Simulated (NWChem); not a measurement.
**CH3N (methanimine): M06-2X/def2-SVP**

What is the vertical ionisation energy of CH3N (methanimine) at M06-2X/def2-SVP? 

The calculation is run with NWChem 7.3.0.

**Experimental background.**

NIST CCCBDB quotes, for the gas: dipole moment 2 D.

The results are compared with them further down.

## Step 1: Starting point

The species is CH3N (5 atoms), meant as a singlet with charge 0. As SMILES, `C=N`. The coordinates come from a PBE0-D4/def2-TZVP relaxation.

Bond lengths: C1–N2 1.261 Å, C1–H3 1.096 Å, C1–H4 1.092 Å, N2–H5 1.021 Å. Angles: C1–N2–H5 111.0°, N2–C1–H3 124.9°, N2–C1–H4 118.8°, H3–C1–H4 116.3°.

## Step 2: The energy at M06-2X/def2-SVP

File geom.xyz:

```xyz
5
CH3N
C     -0.037200    -0.386500     0.038000
N      0.623200     0.654300    -0.225900
H     -1.090200    -0.400600     0.342700
H      0.457500    -1.356900    -0.036200
H      0.046700     1.489800    -0.118600
```

File geom.nw:

```
START geom
TITLE "CH3N"
memory 2200 mb
charge 0
GEOMETRY units angstrom noautosym nocenter noautoz
 load format xyz geom.xyz
END
BASIS "ao basis" spherical bse
 * library def2-SVP
END
DFT
 xc m06-2x
 mult 1
 grid xfine
 convergence energy 1e-08
 iterations 100
 mulliken
 noprint "final vectors analysis"
END
TASK dft energy
```

On the command line:

```bash
nwchem geom.nw > geom.out
```

The log of the run, shortened:

```text
[...]
          Wavefunction type:  closed shell.
          No. of atoms     :     5
          No. of electrons :    16
[...]
          Charge           :     0
          Spin multiplicity:     1
[...]
          AO basis - number of functions:    43
[...]
              XC Information
              --------------
                       M06-2X Method XC Functional
                     Hartree-Fock (Exact) Exchange  0.540
                        M06-2X Exchange Functional  1.000
                      M06-2X Correlation Potential  1.000
[...]
 d= 0,ls=0.0,diis     1    -94.4668610560 -1.28D+02  1.55D-02  2.66D-01     0.9
[...]
 d= 0,ls=0.0,diis     8    -94.5053450860  1.90D-09  4.57D-06  1.21D-07     6.7
         Total DFT energy =      -94.505345086007
      One electron energy =     -192.144619169661
           Coulomb energy =       77.933576087323
    Exchange-Corr. energy =      -13.346221583058
 Nuclear repulsion energy =       33.051919579389
[...]
      Total Density - Mulliken Population Analysis
     ---------------------------------------------
    Atom       Charge   Shell Charges
 -----------   ------   -------------------------------------------------------
    1 C    6     6.04   1.99  0.90  0.26  2.02  0.82  0.05
    2 N    7     7.19   1.99  1.03  0.56  2.32  1.27  0.03
    3 H    1     0.95   0.75  0.18  0.02
    4 H    1     0.94   0.75  0.16  0.02
    5 H    1     0.88   0.73  0.11  0.04
[...]
```

Wall time 7.5 s (1 thread of Intel Xeon 6975P-C (Granite Rapids), shared host); peak memory 0.12 GiB.

## Step 3: The doublet cation

File input.nw:

```
start input
memory 2200 mb
charge 1
geometry noautosym nocenter noautoz
  C     -0.037200    -0.386500     0.038000
  N      0.623200     0.654300    -0.225900
  H     -1.090200    -0.400600     0.342700
  H      0.457500    -1.356900    -0.036200
  H      0.046700     1.489800    -0.118600
end
basis spherical bse
  C library def2-SVP
  N library def2-SVP
  H library def2-SVP
end
dft
  xc m06-2x
  mult 2
  grid xfine
  convergence energy 1e-08
  iterations 100
  mulliken
  noprint "final vectors analysis"
end
task dft
```

On the command line:

```bash
nwchem input.nw > input.out
```

The log of the run, shortened:

```text
[...]
          Wavefunction type:  spin polarized.
          No. of atoms     :     5
          No. of electrons :    15
[...]
          Charge           :     1
          Spin multiplicity:     2
[...]
          AO basis - number of functions:    43
[...]
              XC Information
              --------------
                       M06-2X Method XC Functional
                     Hartree-Fock (Exact) Exchange  0.540
                        M06-2X Exchange Functional  1.000
                      M06-2X Correlation Potential  1.000
[...]
 d= 0,ls=0.0,diis     1    -93.9766633576 -1.27D+02  1.29D-02  2.49D-01     1.4
[...]
 d= 0,ls=0.0,diis    13    -94.1168717765 -3.36D-09  4.17D-07  1.45D-10    17.3
[...]
         Total DFT energy =      -94.116871776460
      One electron energy =     -186.539891855054
           Coulomb energy =       72.364547235118
    Exchange-Corr. energy =      -12.993446735913
 Nuclear repulsion energy =       33.051919579389
[...]
      Total Density - Mulliken Population Analysis
     ---------------------------------------------
    Atom       Charge   Shell Charges
 -----------   ------   -------------------------------------------------------
    1 C    6     5.89   1.99  0.95  0.25  1.99  0.67  0.04
    2 N    7     6.85   1.99  1.05  0.42  2.30  1.07  0.02
    3 H    1     0.76   0.68  0.06  0.02
    4 H    1     0.78   0.69  0.06  0.02
    5 H    1     0.73   0.64  0.04  0.05
[...]
      <S2> =      0.7659 (Exact =     0.7500)
[...]
```

Run time: 18 s. Hardware: 1 thread of Intel Xeon 6975P-C (Granite Rapids), shared host; peak memory 0.12 GiB.

## Step 4: Summary of results

At M06-2X/def2-SVP:

| quantity | value |
| --- | --- |
| singlet CH3N: total energy | -94.50535 Eh |
| singlet CH3N: dipole moment | 1.96 D |
| doublet cation: total energy | -94.11687 Eh |
| doublet cation: ⟨S²⟩ | 0.766 |
| vertical ionisation energy (to the doublet cation) | 10.571 eV |

The vertical ionisation energy comes to 10.57 eV (244 kcal/mol). Mulliken charges (singlet CH3N) run from -0.19 on N2 to +0.12 on H5. At M06-2X/def2-SVP: The measured dipole moment is 2.00 D (NIST CCCBDB); the computed value is 0.04 D (2.2 %) too low.
